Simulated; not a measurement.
Property card for CeRh₃

CeRh₃:
```xyz
4
Lattice="4.0594 0.0000 0.0000 0.0000 4.0594 0.0000 0.0000 0.0000 4.0594" Properties=species:S:1:pos:R:3 pbc="T T T"
Ce     0.0000     0.0000     0.0000
Rh     2.0297     0.0000     2.0297
Rh     0.0000     2.0297     2.0297
Rh     2.0297     2.0297     0.0000
```

Space group Pm-3m (No. 221), Cu3Au type; conventional cell a = 4.059 Å, b = 4.059 Å, c = 4.059 Å, α = 90.00°, β = 90.00°, γ = 90.00°.

Method: PBE in a plane-wave PAW code. Geometry: relaxed at this level of theory. Other levels are named where they apply.

**Cell and energy**

Volume per atom: 16.72 Å³
Density: 11.14 g/cm³
Formation energy from the elements (no fitted shifts): -617 meV/atom

**Electronic structure**

- Electronic character: metallic (no gap)
- Density of states at the Fermi level: 0.87 states/eV per atom (mean over ±0.08 eV)

Measured values beside these (the calculation is for a static lattice, so differences also hold thermal and zero-point effects unless the basis says static lattice):

| quantity | measured | PBE | basis and source |
|---|---|---|---|
| ΔH_f (eV/atom) | -0.57 | -0.62 | room temperature; 298 K; as given in Amanda Wang, Ryan Kingsbury, Matthew McDermott et al., Scientific Reports (2021), doi:10.1038/s41598-021-94550-5 |

The workflow started from a Materials Project entry (that database holds measured and hypothetical structures alike); the Crystallography Open Database files this formula in space group No. 221, but the cells were not matched. Whether it is the stable phase at ambient conditions was not checked. The PBE relaxation kept the symmetry of its start; its stability against distortions is not shown here. No spin polarisation was allowed. The 4f shell is in the valence. No Hubbard U is applied. The references are the lowest solids computed at this level, not always the standard phases. Spin–orbit coupling is left out wherever it is not named.

Potentials: the later of the program's two PAW sets.
